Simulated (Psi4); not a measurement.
# TPSSh/6-31G(d) (spherical functions) run of C4H8 (isobutene)

Aim: the energy change on altering one bond length of C4H8 (isobutene) at TPSSh/6-31G* (spherical functions), from 2 runs. 

The calculation is run with Psi4 1.11.

**Experimental background.**

From NIST CCCBDB, for the gas: dipole moment 0.5 D.

The results are compared with them further down.

### Step 1. The molecule

C4H8: 12 atoms, total charge 0, spin state singlet. As SMILES, `C=C(C)C`. The shape is that of a PBE0-D4/def2-TZVP optimisation.

Bond lengths: C1–C2 1.329 Å, C2–C3 1.496 Å, C2–C4 1.496 Å, C1–H5 1.085 Å, C1–H6 1.085 Å, C3–H7 1.095 Å, C3–H8 1.091 Å, C3–H9 1.095 Å, C4–H10 1.095 Å, C4–H11 1.091 Å, C4–H12 1.095 Å. Some angles: C1–C2–C3 122.2°, C1–C2–C4 122.2°, C3–C2–C4 115.7°, C2–C1–H5 121.4°, C2–C1–H6 121.4°, C2–C3–H7 110.8°, C2–C3–H8 111.8°, C2–C3–H9 110.8°, C2–C4–H10 110.8°, C2–C4–H11 111.8°.

### Step 2. The energy at TPSSh/6-31G(d) (spherical functions)

run_ase.py reads:

```python
import numpy as np
from ase.calculators.psi4 import Psi4
from ase import Atoms

a = Atoms(['C', 'C', 'C', 'C', 'H', 'H', 'H', 'H', 'H', 'H', 'H', 'H'], positions=[
    [-0.574120, 1.411480, -0.250890],
    [-0.080110, 0.196690, -0.034980],
    [0.052960, -0.375770, 1.340390],
    [0.379100, -0.686080, -1.151630],
    [-0.665480, 1.815140, -1.253360],
    [-0.904100, 2.041770, 0.567700],
    [-0.516670, -1.306910, 1.430310],
    [-0.299190, 0.318290, 2.104310],
    [1.096630, -0.627710, 1.556930],
    [-0.178340, -1.628870, -1.155760],
    [0.254300, -0.208180, -2.123920],
    [1.435040, -0.949860, -1.029100],
])
calc = Psi4(atoms=a, method='tpssh', basis='6-31G*', memory='2200MB', num_threads=1, charge=0, multiplicity=1, label='calc')
calc.psi4.set_options({'puream': True, 'e_convergence': 1e-09, 'd_convergence': 1e-08, 'scf_type': 'pk', 'dft_radial_points': 99, 'dft_spherical_points': 590})
a.calc = calc

print(f'energy: {a.get_potential_energy():.6f} eV')
```

Run with:

```console
python run_ase.py
```

calc.dat, shortened:

```text
[...]
  Running in c1 symmetry.
[...]
  Nuclear repulsion =  120.176034512544092
[...]
  Multiplicity = 1
[...]
  Nalpha       = 16
  Nbeta        = 16
[...]
    Number of basis functions: 72
[...]
   @RKS iter   1:  -156.87477154840701   -2.94270e-01   1.11214e-02 DIIS/ADIIS
[...]
   @RKS iter  11:  -157.23549638801535   -1.70530e-13   6.81170e-10 DIIS
[...]
    Orbital Energies [Eh]
    ---------------------
    Doubly Occupied:
       1A    -10.119667     2A    -10.107962     3A    -10.107939
       4A    -10.096053     5A     -0.782114     6A     -0.671409
       7A     -0.656117     8A     -0.501696     9A     -0.431691
      10A     -0.422590    11A     -0.412298    12A     -0.367080
      13A     -0.351898    14A     -0.341398    15A     -0.316842
      16A     -0.225618
[...]
  @RKS Final Energy:  -157.23549638801535
   => Energetics <=
    Nuclear Repulsion Energy =            120.1760345125440921
    One-Electron Energy =                -447.6281693027907522
    Two-Electron Energy =                 192.5979876047895800
    DFT Exchange-Correlation Energy =     -22.3813492025582974
    Empirical Dispersion Energy =           0.0000000000000000
    VV10 Nonlocal Energy =                  0.0000000000000000
    Total Energy =                       -157.2354963880153491
[...]
 Multipole Moments:
 ------------------------------------------------------------------------------------
     Multipole            Electronic (a.u.)      Nuclear  (a.u.)        Total (a.u.)
 ------------------------------------------------------------------------------------
 L = 1.  Multiply by 2.5417464519 to convert [e a0] to [Debye]
 Dipole X            :         -0.4625986            0.5349890            0.0723904
 Dipole Y            :          1.1371968           -1.3155160           -0.1783192
 Dipole Z            :         -0.2021587            0.2338354            0.0316767
 Magnitude           :                                                    0.1950424
[...]
```

The script printed:

```text
energy: -4278.595789 eV
```

It took 46 s on 1 thread of Intel Xeon Platinum 8488C (Sapphire Rapids), shared host; peak memory 1.4 GiB.

### Step 3. The distorted shape: energy and forces at TPSSh/6-31G(d) (spherical functions)

job.json reads:

```json
{
  "schema_name": "qcschema_input",
  "schema_version": 1,
  "molecule": {
    "schema_name": "qcschema_molecule",
    "schema_version": 2,
    "symbols": ["C", "C", "C", "C", "H", "H", "H", "H", "H", "H", "H", "H"],
    "geometry": [-1.34527146, 3.16778381, 0.15895431, -0.41172786, 0.87216341, 0.56696508, -0.160262, -0.20962921, 3.1660377, 0.71639517, -1.2965033, -2.1762653, -1.51791684, 3.93059065, -1.73543944, -1.96884329, 4.35885929, 1.70586522, -1.2367067, -1.96922879, 3.33596187, -0.82572906, 1.10195411, 4.60963728, 1.81198846, -0.68572681, 3.575239, -0.33701376, -3.07811819, -2.18406987, 0.48055735, -0.39340318, -4.01362711, 2.71183258, -1.79497526, -1.94471715],
    "molecular_charge": 0,
    "molecular_multiplicity": 1,
    "fix_symmetry": "c1"
  },
  "driver": "gradient",
  "model": {
    "method": "tpssh",
    "basis": "6-31G*"
  },
  "keywords": {
    "puream": true,
    "e_convergence": 1e-09,
    "d_convergence": 1e-08,
    "scf_type": "pk",
    "dft_radial_points": 99,
    "dft_spherical_points": 590
  }
}
```

Run with:

```console
psi4 --qcschema job.json -n 1 --memory 2200MB
```

stdout, shortened:

```text
[...]
  Running in c1 symmetry.
[...]
  Nuclear repulsion =  112.906156014008047
[...]
  Multiplicity = 1
[...]
  Nalpha       = 16
  Nbeta        = 16
[...]
    Number of basis functions: 72
[...]
   @RKS iter   1:  -156.86336810974728   -6.33616e-01   1.05544e-02 ADIIS/DIIS
[...]
   @RKS iter  11:  -157.18485132336576   -2.30216e-12   1.23616e-09 DIIS
[...]
    Orbital Energies [Eh]
    ---------------------
    Doubly Occupied:
       1A    -10.144232     2A    -10.129849     3A    -10.112339
       4A    -10.101883     5A     -0.758075     6A     -0.661222
       7A     -0.653685     8A     -0.499322     9A     -0.425991
      10A     -0.403809    11A     -0.396140    12A     -0.368889
      13A     -0.367766    14A     -0.342837    15A     -0.277786
      16A     -0.232167
[...]
  @RKS Final Energy:  -157.18485132336576
   => Energetics <=
    Nuclear Repulsion Energy =            112.9061560140080474
    One-Electron Energy =                -433.1410372177546719
    Two-Electron Energy =                 185.3086791705615894
    DFT Exchange-Correlation Energy =     -22.2586492901807276
    Empirical Dispersion Energy =           0.0000000000000000
    VV10 Nonlocal Energy =                  0.0000000000000000
    Total Energy =                       -157.1848513233657627
[...]
  -Total Gradient:
     Atom            X                  Y                   Z
    ------   -----------------  -----------------  -----------------
       1       -0.002094663533     0.001991989487     0.016716148708
       2       -0.021507856473     0.042256649702     0.046990028249
       3       -0.005373733067     0.011707986195     0.005785129004
       4        0.017040894627    -0.031817756571    -0.046469901040
       5        0.000991635420    -0.002528135832     0.000763533616
       6        0.000546061711    -0.000865355935    -0.002601080970
       7        0.001075352640     0.001727779749    -0.001267128793
       8        0.001470528219    -0.003322222259    -0.000919841104
       9       -0.001796804706     0.000512841185    -0.001487337631
      10        0.005720874391    -0.004559205223    -0.006721924509
      11        0.003743177693    -0.008216672422    -0.003631796510
      12        0.000184586550    -0.006887852134    -0.007156823366
[...]
```

Run time: 52 s. Hardware: 1 thread of Intel Xeon Platinum 8488C (Sapphire Rapids), shared host; peak memory 1.3 GiB.

### Step 4. What came out

At TPSSh/6-31G* (spherical functions):

| quantity | value |
| --- | --- |
| first shape: total energy | -157.23550 Eh |
| first shape: dipole moment | 0.50 D |
| first shape: HOMO energy | -6.14 eV |
| first shape: LUMO energy | 0.61 eV |
| first shape: HOMO–LUMO gap | 6.75 eV |
| distorted shape: total energy | -157.18485 Eh |
| distorted shape: dipole moment | 0.44 D |
| distorted shape: HOMO energy | -6.32 eV |
| distorted shape: LUMO energy | 0.64 eV |
| distorted shape: HOMO–LUMO gap | 6.95 eV |
| distorted shape: largest force on an atom | 3.433 eV/Å |
| energy change with the C2–C4 bond stretched from 1.496 to 1.944 Å | 1.378 eV |

In words: With the C2–C4 bond stretched from 1.496 to 1.944 Å the energy rises by 1.38 eV (32 kcal/mol). The first shape isn't relaxed at this level, so the change isn't measured from a minimum. The measured dipole moment is 0.50 D (NIST CCCBDB); the computed value is within 0.01 D.
